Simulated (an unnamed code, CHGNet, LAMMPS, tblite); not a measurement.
Diamond, elastic constant C44

Reference value: 579 GPa (measured, low temperature, zero-point motion not removed; as tabulated in Tanner et al. (2021), arXiv:2110.11888).

```tsv
level (code)	value (GPa)	cell (Å³/atom)	difference (%)
COMB comb3 (LAMMPS)	612	5.58	+5.7
GFN2-xTB (tblite)	629	5.54	+8.6
CHGNet 0.3.0	332	5.70	-43
PBE (unnamed code)	558	5.70	-3.6
PBE-D3(BJ) (unnamed code)	574	5.63	-0.9
```

Leaving aside COMB comb3 (such potentials are often fitted to it): Once the reference is moved by up to 5.0 % (a margin picked here for doubts on the reference and the settings, and for temperature and zero-point motion) and values within 1.7 % count as equal, the nearest can be PBE-D3(BJ) (-0.9 %), PBE (-3.6 %) or GFN2-xTB (+8.6 %). Of all the levels shown, CHGNet 0.3.0 (-43 %) misses by most. Within 20 %: GFN2-xTB, PBE, PBE-D3(BJ).

The reference isn't brought to a static lattice, while the calculations are for one, so the differences are not the levels' errors alone.  GFN2-xTB: the method was fitted mainly to molecules. GFN2-xTB: the run uses a supercell at the zone centre in place of a k mesh. PBE-D3(BJ): the dispersion coefficients are held fixed in the derivatives. Each level is taken at its own relaxed cell. The unnamed code's density-functional and Hartree–Fock values are scalar-relativistic unless marked +SOC, with PAW data made under PBE.

Empirical potentials (COMB comb3) are fitted to chosen data: where that held the value shown, agreement is built in, and what lay outside the fit can be far off. Machine-learned potentials (CHGNet 0.3.0) are trained on DFT data: agreement for a solid inside that data says little about other solids, while a large miss, as here, still counts against the potential for this property.

Differences are worked out from the printed values.

The unnamed code is a quantum-chemistry and plane-wave program.
